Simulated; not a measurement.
In r²SCAN+D4 (plane waves, PAW), BiIO in the tetragonal phase (P4/nmm; Bi on 2c, I on 2c, O on 2a) relaxes to a = 3.994 Å, c = 9.359 Å. O has 4 nearest neighbours from 2.34 Å (tetrahedral). Against the elements it lies at -1.06 eV/atom, with no fitted shifts.

It is gapped at this level: 1.92 eV (indirect). The valence maximum lies on the Z–R line, 85 % of the way from Z and the conduction minimum on the Γ–Z line, 68 % of the way from Γ (2 equivalent valleys). Gap from r²SCAN+D4 with spin–orbit coupling: 1.51 eV. The electron mass is 0.20, 0.20, 5.1 mₑ (principal values). The hole mass is 0.25, 1.7, 5.5 mₑ (principal values).

The bulk modulus is 22.6 GPa.

Measured, for comparison: gap (eV) 1.85 [optical gap; temperature not stated; sources disagree; as given in Zhao Ran, Xinjiang Wang, Yuwei Li et al., npj Computational Materials (2018), arXiv:1808.07618] against 1.92 (1.51 with spin–orbit coupling). The calculation is for a static lattice.

The first step of the workflow began from a Materials Project structure, measured or hypothetical; the Crystallography Open Database files this formula in space group No. 129, but the cells were not matched. Whether it is the stable phase at ambient conditions was not checked. The r²SCAN+D4 relaxation kept the symmetry of its start; its stability against distortions is not shown here. The references are the lowest solids computed at this level, not always the standard phases (solids in place of the gases). Scalar-relativistic: spin–orbit coupling is off unless named, which matters more the heavier the elements.

Potentials: the later of the program's two PAW sets.
